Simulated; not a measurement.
**AlF3 (triplet): relaxing a cheap start**

Where does this start of AlF3 (triplet) end when it is relaxed?

Method: UKS PBE0/def2-TZVP; program: unnamed code, Gaussian basis.

**1. Starting geometry**

4 atoms, charge 0, spin multiplicity 3.

Atoms are counted from 1 here; the program's logs count them from 0.

Bond lengths: Al1–F2 1.772 Å, Al1–F3 1.772 Å, Al1–F4 1.749 Å. Angles: F2–Al1–F3 174.0°, F2–Al1–F4 87.0°, F3–Al1–F4 87.0°.

Coordinates:

```xyz
4

Al    0.20797    0.37619   -0.08144
F     1.71261   -0.55869   -0.06021
F    -1.38470    1.15185   -0.06821
F    -0.62327   -1.12742    0.24409
```

The start was built by rule and, where that kept it together, relaxed with GFN2-xTB. Sticks and bond lists go by distance. 

**2. The run**

in.yaml

```yaml
crystal:
  periodic: [false, false, false]
  atoms:
    - {symbol: Al, position_ang: [0.207965, 0.376186, -0.081444]}
    - {symbol: F, position_ang: [1.712614, -0.558688, -0.060211]}
    - {symbol: F, position_ang: [-1.384699, 1.151851, -0.068209]}
    - {symbol: F, position_ang: [-0.623267, -1.127422, 0.244087]}
basis:
  gaussian: {orbitals: def2-TZVP}
magnetization: {spin_polarized: true, initial_magnetization: 2}
hamiltonian: {xc: pbe0}
relax: {f_tol: 0.004, max_steps: 80}
```

Launch:

```console
dft run in.yaml --threads 1 --pin off --events-out ev --progress --plain --max-ram 2176MiB
```

The program printed (excerpt; [...] marks lines left out):

```text
Functional definition: PBE0
  name "PBE0"
  cite "Adamo & Barone, J. Chem. Phys. 110, 6158 (1999) doi:10.1063/1.478522"
  cite "Perdew, Burke & Ernzerhof, Phys. Rev. Lett. 77, 3865 (1996) doi:10.1103/PhysRevLett.77.3865"
  parent pbe
[...]
747 factors; their error is unknown
[...]
mean field -14740.00224503 eV, -541.6850913724 hartree, gradient 3.7e-5 eV, S^2 2.008075; 3 other end points of the search recorded, 0 dependent functions left out
[...]
reference -14740.00227256 eV, -541.6850923842 hartree; 21, 19 occupied and 109, 111 virtual orbitals, 747 factors
relax step   1: F+E_penalty+E_count = -14740.00224503 eV  Δ(F+E_penalty+E_count) = +0.000e0 eV  max|allowed force component| = 8.092e-1 eV/Å  Δτ_max = 0.0000 Å  (81 SCF iters, accepted)
[...]
relax step   5: F+E_penalty+E_count = -14740.21410532 eV  Δ(F+E_penalty+E_count) = -4.518e-3 eV  max|allowed force component| = 1.469e-1 eV/Å  Δτ_max = 0.0359 Å  (44 SCF iters, accepted)
[...]
relax step   9: F+E_penalty+E_count = -14740.21926651 eV  Δ(F+E_penalty+E_count) = -2.591e-3 eV  max|allowed force component| = 1.373e-1 eV/Å  Δτ_max = 0.0243 Å  (49 SCF iters, accepted)
[...]
relax step  13: F+E_penalty+E_count = -14740.83699454 eV  Δ(F+E_penalty+E_count) = -1.254e-1 eV  max|allowed force component| = 7.561e-1 eV/Å  Δτ_max = 0.1950 Å  (47 SCF iters, accepted)
[...]
relax step  17: F+E_penalty+E_count = -14740.91773789 eV  Δ(F+E_penalty+E_count) = -7.161e-4 eV  max|allowed force component| = 1.034e-2 eV/Å  Δτ_max = 0.0092 Å  (40 SCF iters, accepted)
[...]
relax step  18: F+E_penalty+E_count = -14740.91775861 eV  Δ(F+E_penalty+E_count) = -2.072e-5 eV  max|allowed force component| = 4.193e-3 eV/Å  Δτ_max = 0.0021 Å  (36 SCF iters, accepted)
[...]
relax step  19: F+E_penalty+E_count = -14740.91775956 eV  Δ(F+E_penalty+E_count) = -9.554e-7 eV  max|allowed force component| = 4.855e-4 eV/Å  Δτ_max = 0.0005 Å  (29 SCF iters, accepted)
747 factors; their error is unknown
mean field -14740.91775956 eV, -541.7187359111 hartree, gradient 3.7e-5 eV, S^2 2.006648; 3 other end points of the search recorded, 0 dependent functions left out
[...]
reference -14740.91778641 eV, -541.7187368975 hartree; 21, 19 occupied and 109, 111 virtual orbitals, 747 factors
Total energy: -14740.91778641 eV, -541.7187368975 hartree
Atom 0 at    -0.006335     0.432401     0.513487 Å, force    -0.000458     0.000486     0.000182 eV/Å
Atom 1 at     1.240227    -0.464919    -0.430414 Å, force     0.000033    -0.000138    -0.000235 eV/Å
Atom 2 at    -1.046449     1.223311    -0.490924 Å, force     0.000333    -0.000193     0.000085 eV/Å
Atom 3 at    -0.274830    -1.348866     0.442074 Å, force     0.000091    -0.000154    -0.000032 eV/Å
Dipole moment:     0.175035    -0.020113     0.283454 e Å
```

Run time: 1.8 min. Hardware: 1 thread of Arm Neoverse V2, shared host; peak memory 0.26 GiB.

The steps of the relaxation:

```
step  energy from step 1 (eV)  largest force component (eV/Å)
   1                   0.0000                          0.8092
   2                  -0.0910                          0.6812
   3                  -0.1495                          0.7609
   4                  -0.2073                          0.1884
   5                  -0.2119                          0.1469
   6                  -0.2142                          0.0036
   7                  -0.2142                          0.0143
   8                  -0.2144                          0.0415
   9                  -0.2170                          0.1373
  10                  -0.2610                          0.7449
  11                  -0.4690                          1.5026
  12                  -0.7094                          0.5805
  13                  -0.8347                          0.7561
  14                  -0.8634                          0.9423
  15                  -0.9120                          0.1379
  16                  -0.9148                          0.0874
  17                  -0.9155                          0.0103
  18                  -0.9155                          0.0042
  19                  -0.9155                          0.0005
```

The force was under the threshold of 0.004 eV/Å already at step 6, but the program went on to step 19.

Bonds that changed most:

```
  bond  before (Å)  after (Å)  change (Å)
Al1–F3       1.772      1.648      -0.123
Al1–F4       1.749      1.803      +0.054
Al1–F2       1.772      1.803      +0.031
```

Mulliken charges at the end point, from the report:

```
atom  value (e)
 Al1       0.56
  F2      -0.12
  F3      -0.32
  F4      -0.12
```

At the end: Bond lengths: Al1–F2 1.803 Å, Al1–F3 1.648 Å, Al1–F4 1.803 Å. Angles: F2–Al1–F3 110.9°, F2–Al1–F4 65.8°, F3–Al1–F4 110.9°.

**3. Outcome**

```
                  quantity           value
                     steps              19
             energy gained        0.916 eV
shift from the start (rms)         0.558 Å
              total energy  -14740.9178 eV
             dipole moment          1.60 D
                      ⟨S²⟩           2.007
```

What this shows: Al1–F3 went from 1.772 to 1.648 Å. No vibrations were run, so this is a stationary point, not a proven minimum, and this spin need not be the ground state's.
